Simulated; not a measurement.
# BH2+ (triplet): one geometry, many settings at angle H2–B1–H3 = 68.5°

Aim: run BH2+ (triplet) at one geometry under a spread of methods and options, and see what each costs and gives.

Program: an electronic-structure code, Gaussian basis. Level of theory: the settings change from run to run. These are calculated values, not measurements.

12 further runs of the same task are left out: 2 for a known fault of the program, 7 that didn't finish, 3 set aside as unsound or not needed.

## 1. What is computed

The geometry derives from a PBE0/def2-TZVP stationary point (not a proven minimum). One angle is set to the value named; bond lengths are kept.

3 atoms, charge 1, spin multiplicity 3.

Atoms are counted from 1 here; the program's logs count them from 0.

Bond lengths: B1–H2 1.291 Å, B1–H3 1.291 Å. Angles: H2–B1–H3 68.5°.

## 2. HF/6-31G*

Input file in.yaml:

```yaml
crystal:
  periodic: [false, false, false]
  atoms:
    - {symbol: B, position_ang: [0.000000, 0.000000, -0.167695]}
    - {symbol: H, position_ang: [0.000000, 0.726514, 0.899334]}
    - {symbol: H, position_ang: [0.000000, -0.726514, 0.899334]}
basis:
  gaussian: {orbitals: "6-31G*"}
total_charge: 1
magnetization: {spin_polarized: false, initial_magnetization: 2}
hamiltonian: {xc: hf}
output: {orbitals: {seedname: orbitals}}
```

Command:

```console
dft run in.yaml --threads 1 --pin off --events-out ev --progress --plain --max-ram 2393MiB
```

The program printed:

```text
Functional definition: HF
  name "HF"
  cite "Fock, Z. Phys. 61, 126 (1930) doi:10.1007/BF01340294"
  parent pbe
  exchange = exact_x
  correlation = 0
203 factors; integrals over basis functions are off by at most 7.7e-4 eV
mean field evaluation 1: about -688.4505 eV, gradient 6.7e0 eV
mean field evaluation 2: about -688.4525 eV, gradient 6.7e0 eV
mean field evaluation 4: about -689.0837 eV, gradient 6.6e-1 eV
mean field evaluation 8: about -689.0917 eV, gradient 4.9e-4 eV
mean field -689.09165971 eV, -25.3236514113 hartree, gradient 1.0e-5 eV, S^2 2.000000; 0 other end points of the search recorded, 0 dependent functions left out
reference -689.09165971 eV, -25.3236514113 hartree; 4, 2 occupied and 15, 17 virtual orbitals, 203 factors
Total energy: -689.09165971 eV, -25.3236514113 hartree
```

Run time: 0.06 s. Hardware: 1 thread of Arm Neoverse V2, shared host.

## 3. CCSDT(Q) on UHF/def2-SVP

Input file in.yaml:

```yaml
crystal:
  periodic: [false, false, false]
  atoms:
    - {symbol: B, position_ang: [0.000000, 0.000000, -0.167695]}
    - {symbol: H, position_ang: [0.000000, 0.726514, 0.899334]}
    - {symbol: H, position_ang: [0.000000, -0.726514, 0.899334]}
basis:
  gaussian: {orbitals: def2-SVP, point_charges: [{charge: 0.50, position_ang: [3.896, -0.656, -0.678]}]}
total_charge: 1
magnetization: {spin_polarized: true, initial_magnetization: 2}
correlation: {method: ccsdt_q, electrons: valence}
output: {forces: true}
```

Launched as before.

The program printed:

```text
Functional definition: HF
  name "HF"
  cite "Fock, Z. Phys. 61, 126 (1930) doi:10.1007/BF01340294"
  parent pbe
  exchange = exact_x
  correlation = 0
429 factors; integrals over basis functions are off by at most 1.9e-7 eV
mean field evaluation 1: about -686.3225 eV, gradient 7.0e0 eV
mean field evaluation 2: about -686.3241 eV, gradient 7.0e0 eV
mean field evaluation 4: about -687.0060 eV, gradient 6.7e-1 eV
mean field evaluation 8: about -687.0166 eV, gradient 3.2e-4 eV
mean field evaluation 16: about -687.0151 eV, gradient 2.4e-1 eV
mean field evaluation 32: about -683.7524 eV, gradient 3.1e-4 eV
mean field -687.01655285 eV, -25.2473926406 hartree, gradient 1.1e-6 eV, S^2 2.007491; 1 other end points of the search recorded, 0 dependent functions left out
determinant -687.01655285 eV, -25.2473926406 hartree, with singles and doubles -688.63653283 eV, -25.3069258069 hartree
determinant -683.75237344 eV, -25.1274362598 hartree, with singles and doubles -685.51047802 eV, -25.1920454117 hartree
1 core orbitals not correlated: weight in the atoms' cores, before any rotation towards them, 1.000 or more for the frozen orbitals, at most 0.000 for the correlated occupied ones
reference -687.01655285 eV, -25.2473926406 hartree; 3, 1 occupied and 20, 22 virtual orbitals, 429 factors
second order -1.18730441 eV of doubles, -0.00000000 eV of singles
cycle   1  -1.46552818 eV  change   -2.8e-1 eV  update   4.3e-2
cycle   2  -1.62872997 eV  change   -1.6e-1 eV  update   2.1e-2
cycle   3  -1.64348864 eV  change   -1.5e-2 eV  update   6.7e-3
cycle   4  -1.64504172 eV  change   -1.6e-3 eV  update   2.0e-3
cycle   5  -1.64425714 eV  change    7.8e-4 eV  update   7.0e-4
cycle   6  -1.64470786 eV  change   -4.5e-4 eV  update   2.4e-4
cycle   7  -1.64475608 eV  change   -4.8e-5 eV  update   6.5e-5
cycle   8  -1.64471520 eV  change    4.1e-5 eV  update   2.3e-5
cycle   9  -1.64473369 eV  change   -1.8e-5 eV  update   1.2e-5
cycle  10  -1.64472933 eV  change    4.4e-6 eV  update   7.0e-6
cycle  11  -1.64472918 eV  change    1.5e-7 eV  update   2.6e-6
cycle  12  -1.64472949 eV  change   -3.1e-7 eV  update   8.0e-7
cycle  13  -1.64472984 eV  change   -3.5e-7 eV  update   2.5e-7
perturbative correction -0.00019891 eV, -0.0000073098 hartree
the calculation of the forces begins
Total energy: -688.66148160 eV, -25.3078426574 hartree
Atom 0 at     0.000000     0.000000    -0.167695 Å, force    -0.236489     0.031283    -0.178237 eV/Å
Atom 1 at     0.000000     0.726514     0.899334 Å, force    -0.086608     0.051990     0.145939 eV/Å
Atom 2 at     0.000000    -0.726514     0.899334 Å, force    -0.082361    -0.014211     0.131683 eV/Å
Dipole moment:    -0.048401     0.008845     0.200748 e Å
```

It took 3.1 s on 1 thread of Arm Neoverse V2, shared host.

From the report: ⟨S²⟩ of the determinant 2.007 (pure triplet: 2.00); correlation -1.6449 eV; T1 0.014; largest double amplitude 0.08.

## 4. NEVPT2(4,10)/6-31G

Input file in.yaml:

```yaml
crystal:
  periodic: [false, false, false]
  atoms:
    - {symbol: B, position_ang: [0.000000, 0.000000, -0.167695]}
    - {symbol: H, position_ang: [0.000000, 0.726514, 0.899334]}
    - {symbol: H, position_ang: [0.000000, -0.726514, 0.899334]}
basis:
  gaussian: {orbitals: 6-31G, fitting: {mean_field: def2-universal-jkfit}}
total_charge: 1
magnetization: {spin_polarized: false, initial_magnetization: 2}
correlation: {method: sc_nevpt2, electrons: all, active_space: {window: {electrons: 4, orbitals: 10}}}
```

The command is unchanged.

The program printed:

```text
Functional definition: HF
  name "HF"
  cite "Fock, Z. Phys. 61, 126 (1930) doi:10.1007/BF01340294"
  parent pbe
  exchange = exact_x
  correlation = 0
111 factors; integrals over basis functions are off by at most 7.4e-2 eV
mean field evaluation 1: about -688.0986 eV, gradient 6.6e0 eV
mean field evaluation 2: about -688.6497 eV, gradient 2.0e0 eV
mean field evaluation 4: about -688.7375 eV, gradient 1.3e-1 eV
mean field -688.73780446 eV, -25.3106474708 hartree, gradient 1.1e-6 eV, S^2 2.000000; 0 other end points of the search recorded, 0 dependent functions left out
reference -688.73780446 eV, -25.3106474708 hartree; 4, 2 occupied and 9, 11 virtual orbitals, 111 factors
state -689.94238844 eV, -25.3549151154 hartree
state -689.94238844 eV, -25.3549151154 hartree; corrected -689.97630133 eV, -25.3561613911 hartree
Total energy: -689.97630133 eV, -25.3561613911 hartree
```

Run time: 2 s. Hardware: 1 thread of Arm Neoverse V2, shared host.

From the report: 680 determinants; active occupations 1.95, 1.00, 0.99, 0.02, 0.02, 0.01, 0.00, 0.00, 0.00, 0.00.

## 5. MP2 on ROHF/def2-mTZVP

Input file in.yaml:

```yaml
crystal:
  periodic: [false, false, false]
  atoms:
    - {symbol: B, position_ang: [0.000000, 0.000000, -0.167695]}
    - {symbol: H, position_ang: [0.000000, 0.726514, 0.899334]}
    - {symbol: H, position_ang: [0.000000, -0.726514, 0.899334]}
basis:
  gaussian: {orbitals: def2-mTZVP}
total_charge: 1
magnetization: {spin_polarized: false, initial_magnetization: 2}
correlation: {method: mp2, electrons: outside_noble_gas}
```

The command is unchanged.

The program printed:

```text
Functional definition: HF
  name "HF"
  cite "Fock, Z. Phys. 61, 126 (1930) doi:10.1007/BF01340294"
  parent pbe
  exchange = exact_x
  correlation = 0
247 factors; integrals over basis functions are off by at most 9.4e-4 eV
mean field evaluation 1: about -688.5058 eV, gradient 6.9e0 eV
mean field evaluation 2: about -688.5067 eV, gradient 6.9e0 eV
mean field evaluation 4: about -689.1974 eV, gradient 6.9e-1 eV
mean field evaluation 8: about -689.2056 eV, gradient 8.7e-4 eV
mean field -689.20556640 eV, -25.3278374049 hartree, gradient 1.7e-6 eV, S^2 2.000000; 0 other end points of the search recorded, 0 dependent functions left out
mean field evaluation 16: about -689.2959 eV, gradient 1.9e-1 eV
1 core orbitals not correlated: weight in the atoms' cores, before any rotation towards them, 1.000 or more for the frozen orbitals, at most 0.000 for the correlated occupied ones
reference -689.20556640 eV, -25.3278374049 hartree; 3, 1 occupied and 21, 23 virtual orbitals, 247 factors
second order -1.03364921 eV of doubles, -0.05416597 eV of singles
Total energy: -690.29338157 eV, -25.3678138752 hartree
```

Wall time 0.09 s (1 thread of Arm Neoverse V2, shared host).

## 6. NEVPT4(SD)(2,7)/6-31++G**

in.yaml: that of step 5 with these lines changed.

```diff
@@ -7,5 +7,5 @@
 basis:
-  gaussian: {orbitals: def2-mTZVP}
+  gaussian: {orbitals: "6-31++G**"}
 total_charge: 1
 magnetization: {spin_polarized: false, initial_magnetization: 2}
-correlation: {method: mp2, electrons: outside_noble_gas}
+correlation: {method: fic_nevpt4_sd, electrons: outside_noble_gas, active_space: {window: {electrons: 2, orbitals: 7}, states: [{multiplicity: 3, weights: [0.5, 1]}], root: 1}}
```

Same command.

The program printed:

```text
Functional definition: HF
  name "HF"
  cite "Fock, Z. Phys. 61, 126 (1930) doi:10.1007/BF01340294"
  parent pbe
  exchange = exact_x
  correlation = 0
512 factors; integrals over basis functions are off by at most 2.0e-7 eV
mean field evaluation 1: about -688.5449 eV, gradient 6.9e0 eV
mean field evaluation 2: about -688.5471 eV, gradient 6.9e0 eV
mean field evaluation 4: about -689.2275 eV, gradient 7.0e-1 eV
mean field evaluation 8: about -689.2358 eV, gradient 8.9e-4 eV
mean field -689.23576672 eV, -25.3289472461 hartree, gradient 2.6e-6 eV, S^2 2.000000; 0 other end points of the search recorded, 0 dependent functions left out
reference -689.23576672 eV, -25.3289472461 hartree; 4, 2 occupied and 27, 29 virtual orbitals, 512 factors
state -689.20426928 eV, -25.3277897367 hartree
state -685.89157761 eV, -25.2060505633 hartree
state -689.20426928 eV, -25.3277897367 hartree; corrected -690.93493098 eV, -25.3913903809 hartree
state -685.89157761 eV, -25.2060505633 hartree; corrected -687.64373046 eV, -25.2704409928 hartree
Total energy: -687.64373046 eV, -25.2704409928 hartree
```

It took 1.1 s on 1 thread of Arm Neoverse V2, shared host.

From the report: 12 determinants; active occupations (of the averaged states) 1.00, 0.66, 0.33, 0.00, 0.00, 0.00, 0.00.

## 7. CCSDT(Q)/B on UHF/6-31++G**

Input file in.yaml:

```yaml
crystal:
  periodic: [false, false, false]
  atoms:
    - {symbol: B, position_ang: [0.000000, 0.000000, -0.167695]}
    - {symbol: H, position_ang: [0.000000, 0.726514, 0.899334]}
    - {symbol: H, position_ang: [0.000000, -0.726514, 0.899334]}
basis:
  gaussian: {orbitals: "6-31++G**"}
total_charge: 1
magnetization: {spin_polarized: true, initial_magnetization: 2}
correlation: {method: ccsdt_q_b, electrons: outside_noble_gas}
```

Same command.

The program printed:

```text
Functional definition: HF
  name "HF"
  cite "Fock, Z. Phys. 61, 126 (1930) doi:10.1007/BF01340294"
  parent pbe
  exchange = exact_x
  correlation = 0
512 factors; integrals over basis functions are off by at most 2.0e-7 eV
mean field evaluation 1: about -688.6276 eV, gradient 7.2e0 eV
mean field evaluation 2: about -688.6298 eV, gradient 7.2e0 eV
mean field evaluation 4: about -689.3215 eV, gradient 6.6e-1 eV
mean field evaluation 8: about -689.3316 eV, gradient 1.2e-3 eV
mean field evaluation 16: about -689.3316 eV, gradient 2.3e-6 eV
mean field evaluation 32: about -685.9012 eV, gradient 4.4e-2 eV
mean field -689.33163537 eV, -25.3324703541 hartree, gradient 2.3e-6 eV, S^2 2.007286; 1 other end points of the search recorded, 0 dependent functions left out
determinant -689.33163537 eV, -25.3324703541 hartree, with singles and doubles -690.94520379 eV, -25.3917678997 hartree
determinant -685.90123632 eV, -25.2064055143 hartree, with singles and doubles -687.65562705 eV, -25.2708781843 hartree
1 core orbitals not correlated: weight in the atoms' cores, before any rotation towards them, 1.000 or more for the frozen orbitals, at most 0.000 for the correlated occupied ones
reference -689.33163537 eV, -25.3324703541 hartree; 3, 1 occupied and 27, 29 virtual orbitals, 512 factors
second order -1.20893398 eV of doubles, -0.00000000 eV of singles
cycle   1  -1.46814504 eV  change   -2.6e-1 eV  update   4.2e-2
cycle   2  -1.62805030 eV  change   -1.6e-1 eV  update   2.1e-2
cycle   3  -1.64020870 eV  change   -1.2e-2 eV  update   6.5e-3
cycle   4  -1.64238577 eV  change   -2.2e-3 eV  update   1.9e-3
cycle   5  -1.64163161 eV  change    7.5e-4 eV  update   7.6e-4
cycle   6  -1.64199431 eV  change   -3.6e-4 eV  update   2.4e-4
cycle   7  -1.64206101 eV  change   -6.7e-5 eV  update   6.0e-5
cycle   8  -1.64202853 eV  change    3.2e-5 eV  update   1.6e-5
cycle   9  -1.64203182 eV  change   -3.3e-6 eV  update   4.7e-6
cycle  10  -1.64203389 eV  change   -2.1e-6 eV  update   1.3e-6
cycle  11  -1.64203383 eV  change    6.4e-8 eV  update   4.1e-7
perturbative correction -0.00016816 eV, -0.0000061797 hartree
Total energy: -690.97383735 eV, -25.3928201639 hartree
```

Run time: 1.5 s. Hardware: 1 thread of Arm Neoverse V2, shared host.

From the report: ⟨S²⟩ of the determinant 2.007 (pure triplet: 2.00); correlation -1.6422 eV; T1 0.014; largest double amplitude 0.07.

## 8. CISD/6-31++G**

in.yaml: that of step 7 with these lines changed.

```diff
@@ -9,3 +9,4 @@
 total_charge: 1
-magnetization: {spin_polarized: true, initial_magnetization: 2}
-correlation: {method: ccsdt_q_b, electrons: outside_noble_gas}
+magnetization: {spin_polarized: false, initial_magnetization: 2}
+correlation: {active_space: {ras: {orbitals: [2, 2, 27], electrons: 6, max_holes: 2, max_particles: 2}, fixed_orbitals: true}}
+output: {forces: true}
```

The command is unchanged.

The program printed:

```text
Functional definition: HF
  name "HF"
  cite "Fock, Z. Phys. 61, 126 (1930) doi:10.1007/BF01340294"
  parent pbe
  exchange = exact_x
  correlation = 0
278 factors; integrals over basis functions are off by at most 1.2e-3 eV
mean field evaluation 1: about -688.5449 eV, gradient 6.9e0 eV
mean field evaluation 2: about -688.5471 eV, gradient 6.9e0 eV
mean field evaluation 4: about -689.2275 eV, gradient 7.0e-1 eV
mean field evaluation 8: about -689.2358 eV, gradient 8.9e-4 eV
mean field -689.23576100 eV, -25.3289470360 hartree, gradient 2.6e-6 eV, S^2 2.000000; 0 other end points of the search recorded, 0 dependent functions left out
reference -689.23576100 eV, -25.3289470360 hartree; 4, 2 occupied and 27, 29 virtual orbitals, 278 factors
state -691.05078423 eV, -25.3956479095 hartree
the calculation of the forces begins
Total energy: -691.05078423 eV, -25.3956479095 hartree
Atom 0 at     0.000000     0.000000    -0.167695 Å, force     0.000000     0.000000     0.417769 eV/Å
Atom 1 at     0.000000     0.726514     0.899334 Å, force    -0.000000    -0.141682    -0.208884 eV/Å
Atom 2 at     0.000000    -0.726514     0.899334 Å, force    -0.000000     0.141682    -0.208884 eV/Å
Dipole moment:    -0.000000     0.000000     0.190822 e Å
```

Wall time 0.66 s (1 thread of Arm Neoverse V2, shared host).

From the report: 9,056 determinants.

## 9. MP2 on UHF/def2-TZVP

Input file in.yaml:

```yaml
crystal:
  periodic: [false, false, false]
  atoms:
    - {symbol: B, position_ang: [0.000000, 0.000000, -0.167695]}
    - {symbol: H, position_ang: [0.000000, 0.726514, 0.899334]}
    - {symbol: H, position_ang: [0.000000, -0.726514, 0.899334]}
basis:
  gaussian: {orbitals: def2-TZVP}
total_charge: 1
magnetization: {spin_polarized: true, initial_magnetization: 2}
hamiltonian: {pseudopotentials: {relativity: scalar}}
correlation: {method: mp2, electrons: outside_noble_gas}
output: {forces: true}
```

The command is unchanged.

The program printed:

```text
Functional definition: HF
  name "HF"
  cite "Fock, Z. Phys. 61, 126 (1930) doi:10.1007/BF01340294"
  parent pbe
  exchange = exact_x
  correlation = 0
294 factors; integrals over basis functions are off by at most 1.2e-3 eV
mean field evaluation 1: about -689.0164 eV, gradient 7.2e0 eV
mean field evaluation 2: about -689.0174 eV, gradient 7.2e0 eV
mean field evaluation 4: about -689.7393 eV, gradient 7.4e-1 eV
mean field evaluation 8: about -689.7518 eV, gradient 1.6e-3 eV
mean field -689.75181595 eV, -25.3479117056 hartree, gradient 2.6e-6 eV, S^2 2.009326; 0 other end points of the search recorded, 0 dependent functions left out
1 core orbitals not correlated: weight in the atoms' cores, before any rotation towards them, 1.000 or more for the frozen orbitals, at most 0.000 for the correlated occupied ones
reference -689.75181595 eV, -25.3479117056 hartree; 3, 1 occupied and 39, 41 virtual orbitals, 294 factors
second order -1.36305766 eV of doubles, -0.00000000 eV of singles
the calculation of the forces begins
Total energy: -691.11487361 eV, -25.3980031508 hartree
Relativity: scalar
Atom 0 at     0.000000     0.000000    -0.167695 Å, force     0.000000     0.000000     0.201593 eV/Å
Atom 1 at     0.000000     0.726514     0.899334 Å, force     0.000000    -0.141120    -0.100797 eV/Å
Atom 2 at     0.000000    -0.726514     0.899334 Å, force    -0.000000     0.141120    -0.100797 eV/Å
Dipole moment:     0.000000    -0.000000     0.187257 e Å
```

Wall time 0.18 s (1 thread of Arm Neoverse V2, shared host).

From the report: ⟨S²⟩ of the determinant 2.009 (pure triplet: 2.00).

## 10. BCCD/def2-SVPD

Input file in.yaml:

```yaml
crystal:
  periodic: [false, false, false]
  atoms:
    - {symbol: B, position_ang: [0.000000, 0.000000, -0.167695]}
    - {symbol: H, position_ang: [0.000000, 0.726514, 0.899334]}
    - {symbol: H, position_ang: [0.000000, -0.726514, 0.899334]}
basis:
  gaussian: {orbitals: def2-SVPD}
total_charge: 1
magnetization: {spin_polarized: true, initial_magnetization: 2}
hamiltonian: {xc: {name: PBE}}
correlation: {method: bccd, electrons: valence}
scf: {lower_state_search: full}
output: {forces: true}
```

Same command.

The program printed:

```text
Functional definition: PBE
  name "PBE"
  cite "Perdew, Burke & Ernzerhof, Phys. Rev. Lett. 77, 3865 (1996) doi:10.1103/PhysRevLett.77.3865"
  parent pbe
  parameter kappa = 0.804
  parameter beta = 0.06672455060314922
  exchange = pbe_x(kappa = kappa, mu = beta*pi^2/3)
  correlation = pbe_c(beta = beta)
360 factors; integrals over basis functions are off by at most 2.2e-3 eV
mean field evaluation 1: about -690.8981 eV, gradient 8.3e0 eV
mean field evaluation 2: about -690.8961 eV, gradient 8.3e0 eV
mean field evaluation 4: about -691.4535 eV, gradient 4.5e-1 eV
mean field evaluation 8: about -691.4552 eV, gradient 5.2e-4 eV
mean field evaluation 16: about -690.5482 eV, gradient 1.0e1 eV
mean field evaluation 32: about -691.4560 eV, gradient 1.5e-1 eV
mean field -691.45519518 eV, -25.4105097376 hartree, gradient 4.6e-6 eV, S^2 2.001903; 2 other end points of the search recorded, 0 dependent functions left out
1 core orbitals not correlated: weight in the atoms' cores, before any rotation towards them, 1.000 or more for the frozen orbitals, at most 0.000 for the correlated occupied ones
reference -688.68204678 eV, -25.3085984135 hartree; 3, 1 occupied and 32, 34 virtual orbitals, 360 factors
second order -1.29011890 eV of doubles, -0.07587404 eV of singles
cycle   1  -1.63900533 eV  change   -2.7e-1 eV  update   3.9e-2
cycle   2  -1.75066409 eV  change   -1.1e-1 eV  update   1.6e-2
cycle   3  -1.75992131 eV  change   -9.3e-3 eV  update   4.9e-3
cycle   4  -1.76142711 eV  change   -1.5e-3 eV  update   1.5e-3
cycle   5  -1.76107982 eV  change    3.5e-4 eV  update   4.5e-4
cycle   6  -1.76128790 eV  change   -2.1e-4 eV  update   1.4e-4
cycle   7  -1.76123188 eV  change    5.6e-5 eV  update   3.6e-5
cycle   8  -1.76122720 eV  change    4.7e-6 eV  update   8.3e-6
cycle   9  -1.76123071 eV  change   -3.5e-6 eV  update   2.2e-6
the calculation of the forces begins
Total energy: -690.44327749 eV, -25.3733224484 hartree
Atom 0 at     0.000000     0.000000    -0.167695 Å, force     0.000000     0.000000    -0.232612 eV/Å
Atom 1 at     0.000000     0.726514     0.899334 Å, force    -0.000000     0.006603     0.116306 eV/Å
Atom 2 at     0.000000    -0.726514     0.899334 Å, force    -0.000000    -0.006603     0.116306 eV/Å
Dipole moment:    -0.000000    -0.000000     0.180755 e Å
```

Wall time 1.5 s (1 thread of Arm Neoverse V2, shared host).

From the report: ⟨S²⟩ of the determinant 2.002 (pure triplet: 2.00); correlation -1.7612 eV; largest double amplitude 0.07.

## 11. All runs side by side

```csv
level,correlated,functions,energy (eV),time
HF/6-31G*,,19,-689.0917,0.06 s
CCSDT(Q) on UHF/def2-SVP (beside a point charge),valence,24,-688.6615,3.1 s
"NEVPT2(4,10)/6-31G",all,13,-689.9763,2 s
MP2 on ROHF/def2-mTZVP,outside noble gas,25,-690.2934,0.09 s
"NEVPT4(SD)(2,7)/6-31++G** (excited root 1 of an average)",outside noble gas,31,-687.6437,1.1 s
CCSDT(Q)/B on UHF/6-31++G**,outside noble gas,31,-690.9738,1.5 s
CISD/6-31++G**,all,31,-691.0508,0.66 s
MP2 on UHF/def2-TZVP (relativity set),outside noble gas,43,-691.1149,0.18 s
BCCD/def2-SVPD (on PBE orbitals),valence,36,-690.4433,1.5 s
```

## 12. Summary of results

```
quantity                                                    value
    runs                                                        9
quickest                                        HF/6-31G*, 0.06 s
 slowest  CCSDT(Q) on UHF/def2-SVP (beside a point charge), 3.1 s
```

Total energies in different bases, with other cores or another treatment of relativity can't be set against each other. CCSDT(Q) on UHF/def2-SVP (beside a point charge) took 51 times as long as HF/6-31G*; the jobs differ in more than the method.
